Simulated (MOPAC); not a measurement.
Input file for MOPAC: PM6 on C3H8 (SMILES CCC).

```
PM6 1SCF PRECISE CHARGE=0 THREADS=1
C3H8

C     -1.19201278 1    -0.51012436 1     3.96321754 1
C      0.33246158 1    -0.45761465 1     3.98721515 1
C      0.87343726 1     0.96583295 1     3.88810250 1
H     -1.55949986 1    -1.53455206 1     4.04940577 1
H     -1.61842644 1     0.06846784 1     4.78677370 1
H     -1.57842325 1    -0.09536156 1     3.02947545 1
H      0.72579770 1    -1.05347196 1     3.15917661 1
H      0.70145730 1    -0.92457629 1     4.90543464 1
H      1.96520077 1     0.98314391 1     3.89579962 1
H      0.53757395 1     1.44636336 1     2.96633359 1
H      0.52463705 1     1.57770159 1     4.72386091 1
```

Output:

```
*******************************************************************************
 **                                                                           **
 **                              MOPAC v23.2.5                                **
 **                                                                           **
 *******************************************************************************
 ** MOPAC's Digital Object Identifier: https://doi.org/10.5281/zenodo.6511958 **
 **                                                                           **
 ** Please cite the open-source release paper for use of this MOPAC version:  **
 ** J. E. Moussa and J. J. P. Stewart (2026)                                  **
 ** MOPAC: An open-source semiempirical molecular orbital program             **
 ** J. Open Source Softw., 11(119), 8025, https://doi.org/10.21105/joss.08025 **
 *******************************************************************************

                              PM6 CALCULATION RESULTS

 *******************************************************************************
 *  PM6        - The PM6 Hamiltonian to be used
 *
 *
 *
 *                 CHARGE ON SYSTEM = 0
 *
 *
 *
 *  PRECISE    - TIGHTER CRITERIA TO BE USED
 *  1SCF       - DO 1 SCF AND THEN STOP
 *  THREADS=1  - MULTI-THREADING NOT USED
 *  T=         - A TIME OF 172800.0 SECONDS REQUESTED
 *  DUMP=N     - RESTART FILE WRITTEN EVERY 7200.0 SECONDS REQUESTED
 *******************************************************************************
PM6 1SCF PRECISE CHARGE=0 THREADS=1
 C3H8

   ATOM   CHEMICAL          X               Y               Z
  NUMBER   SYMBOL      (ANGSTROMS)     (ANGSTROMS)     (ANGSTROMS)

     1       C         -1.19201278  *  -0.51012436  *   3.96321754  *
     2       C          0.33246158  *  -0.45761465  *   3.98721515  *
     3       C          0.87343726  *   0.96583295  *   3.88810250  *
     4       H         -1.55949986  *  -1.53455206  *   4.04940577  *
     5       H         -1.61842644  *   0.06846784  *   4.78677370  *
     6       H         -1.57842325  *  -0.09536156  *   3.02947545  *
     7       H          0.72579770  *  -1.05347196  *   3.15917661  *
     8       H          0.70145730  *  -0.92457629  *   4.90543464  *
     9       H          1.96520077  *   0.98314391  *   3.89579962  *
    10       H          0.53757395  *   1.44636336  *   2.96633359  *
    11       H          0.52463705  *   1.57770159  *   4.72386091  *



          CARTESIAN COORDINATES

    NO.       ATOM           X           Y           Z

     1         C         -1.1920     -0.5101      3.9632
     2         C          0.3325     -0.4576      3.9872
     3         C          0.8734      0.9658      3.8881
     4         H         -1.5595     -1.5346      4.0494
     5         H         -1.6184      0.0685      4.7868
     6         H         -1.5784     -0.0954      3.0295
     7         H          0.7258     -1.0535      3.1592
     8         H          0.7015     -0.9246      4.9054
     9         H          1.9652      0.9831      3.8958
    10         H          0.5376      1.4464      2.9663
    11         H          0.5246      1.5777      4.7239

 General Reference for PM6:
 "Optimization of Parameters for Semiempirical Methods V: Modification of NDDO Approximations
 and Application to 70 Elements", J. J. P. Stewart, J. Mol. Mod., 13, 1173-1213 (2007)
 URL: https://link.springer.com/article/10.1007/s00894-007-0233-4

           Empirical Formula: C3 H8  =    11 atoms



      MOLECULAR POINT GROUP   :   C2v


      RHF CALCULATION, NO. OF DOUBLY OCCUPIED LEVELS = 10


 -------------------------------------------------------------------------------
 PM6 1SCF PRECISE CHARGE=0 THREADS=1
 C3H8



     1SCF WAS SPECIFIED, SO BFGS WAS NOT USED
     SCF FIELD WAS ACHIEVED


                              PM6 CALCULATION
                                                       MOPAC v23.2.5 Linux




          FINAL HEAT OF FORMATION =        -20.75913 KCAL/MOL =     -86.85620 KJ/MOL


          COSMO AREA              =         95.99 SQUARE ANGSTROMS
          COSMO VOLUME            =         79.09 CUBIC ANGSTROMS

          IONIZATION POTENTIAL    =         11.393691 EV
          HOMO LUMO ENERGIES (EV) =        -11.394  4.408
          NO. OF FILLED LEVELS    =         10
          MOLECULAR WEIGHT        =         44.0962         POINT GROUP:  C2v

          MOLECULAR DIMENSIONS (Angstroms)

            Atom       Atom       Distance
            H     9    H     4     4.33427
            H     8    H     6     2.77477
            H    11    H     7     2.72714


          SCF CALCULATIONS        =          1





   ATOM   CHEMICAL          X               Y               Z
  NUMBER   SYMBOL      (ANGSTROMS)     (ANGSTROMS)     (ANGSTROMS)

     1       C         -1.19201278  *  -0.51012436  *   3.96321754  *
     2       C          0.33246158  *  -0.45761465  *   3.98721515  *
     3       C          0.87343726  *   0.96583295  *   3.88810250  *
     4       H         -1.55949986  *  -1.53455206  *   4.04940577  *
     5       H         -1.61842644  *   0.06846784  *   4.78677370  *
     6       H         -1.57842325  *  -0.09536156  *   3.02947545  *
     7       H          0.72579770  *  -1.05347196  *   3.15917661  *
     8       H          0.70145730  *  -0.92457629  *   4.90543464  *
     9       H          1.96520077  *   0.98314391  *   3.89579962  *
    10       H          0.53757395  *   1.44636336  *   2.96633359  *
    11       H          0.52463705  *   1.57770159  *   4.72386091  *

                             CARTESIAN COORDINATES

   1    C       -1.192012780    -0.510124360     3.963217540
   2    C        0.332461580    -0.457614650     3.987215150
   3    C        0.873437260     0.965832950     3.888102500
   4    H       -1.559499860    -1.534552060     4.049405770
   5    H       -1.618426440     0.068467840     4.786773700
   6    H       -1.578423250    -0.095361560     3.029475450
   7    H        0.725797700    -1.053471960     3.159176610
   8    H        0.701457300    -0.924576290     4.905434640
   9    H        1.965200770     0.983143910     3.895799620
  10    H        0.537573950     1.446363360     2.966333590
  11    H        0.524637050     1.577701590     4.723860910


           Empirical Formula: C3 H8  =    11 atoms



      MOLECULAR POINT GROUP   :   C2v


                  EIGENVALUES
 -28.05611 -24.10500 -20.48607 -15.72130 -14.98475 -13.80206 -13.12945 -12.03979
 -11.88097 -11.39369   4.40841   4.64497   5.67717   6.01311   6.05965   6.08607
   6.38261   6.70854   6.94595   7.06023


              NET ATOMIC CHARGES AND DIPOLE CONTRIBUTIONS

  ATOM NO.   TYPE          CHARGE      No. of ELECS.   s-Pop       p-Pop
    1          C          -0.467514        4.4675     1.08163     3.38589
    2          C          -0.181651        4.1817     1.07015     3.11151
    3          C          -0.467507        4.4675     1.08163     3.38588
    4          H           0.143592        0.8564     0.85641
    5          H           0.147537        0.8525     0.85246
    6          H           0.147123        0.8529     0.85288
    7          H           0.120047        0.8800     0.87995
    8          H           0.120297        0.8797     0.87970
    9          H           0.143652        0.8563     0.85635
   10          H           0.147221        0.8528     0.85278
   11          H           0.147204        0.8528     0.85280
 DIPOLE           X         Y         Z       TOTAL
 POINT-CHG.     0.018    -0.026    -0.002     0.032
 HYBRID        -0.059     0.082    -0.010     0.101
 SUM           -0.040     0.056    -0.012     0.070


          ATOMIC ORBITAL ELECTRON POPULATIONS

     Atom    s        px        py        pz
    1  C   1.08163   1.04841   1.16521   1.17227
    2  C   1.07015   0.97454   1.00230   1.13467
    3  C   1.08163   1.14648   1.06701   1.17238
    4  H   0.85641
    5  H   0.85246
    6  H   0.85288
    7  H   0.87995
    8  H   0.87970
    9  H   0.85635
   10  H   0.85278
   11  H   0.85280

 **********************
 *                    *
 * JOB ENDED NORMALLY *
 *                    *
 **********************




 == MOPAC DONE ==
```

The run finished.

Cost: roughly 0.020 core-seconds.
